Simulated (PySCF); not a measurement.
**Computed and published core binding energies of `c1ccccc1`**

Measured values to reproduce (core binding energies): C 1s of C1 (×6) 290.38 eV [1]; C 1s of C1 (×6) 290.38 eV [2]. Sources and the comparison follow the method.

Species: C₆H₆.
Bonds: C1–C2 (aromatic), C2–C3 (aromatic), C3–C4 (aromatic), C4–C5 (aromatic), C5–C6 (aromatic), C1–C6 (aromatic). Hydrogens: H7 on C1; H8 on C2; H9 on C3; H10 on C4; H11 on C5; H12 on C6.

The calculation used delta-SCF UKS SCAN, pcX-2 on the ionised atom, pcseg-1 elsewhere, spin-free X2C (PySCF). Vertical ΔSCF values, vacuum level as zero.

```csv
atom,environment,level,this calculation (eV),reference (eV),difference (eV),source
C1 (×6),aromatic CH carbon,C 1s,290.29,290.38,-0.09,[1]
C1 (×6),aromatic CH carbon,C 1s,290.29,290.38,-0.09,[2]
```

[1] measured, gas; Wang, Chong, Molecules 2025, 30, 2887 (The role of exchange energy in modeling core-electron binding energies of strongly polar bonds) Note: vertical.
[2] measured, gas; CORE65 (Golze, Keller, Rinke, J. Phys. Chem. Lett. 2020, 11, 1840), as tabulated in Jana, Herbert, J. Chem. Phys. 2023, 158, 094111, SI

How well does this level of theory reproduce the measurements here?

The one measured value differs by -0.09 eV, too little evidence for a typical error. The calculation is vertical and has no vibrational structure, and measured positions depend on the energy calibration.

Atoms equivalent by their bonding share one computed value, that of the first of them. Geometry: PBE0-D3(BJ)/def2-SVP; no solvent, vibrations or thermal averaging.

Time and hardware: the PySCF run behind this (12 atoms in its input) took 6.9 s of wall time on one thread (processor not recorded).
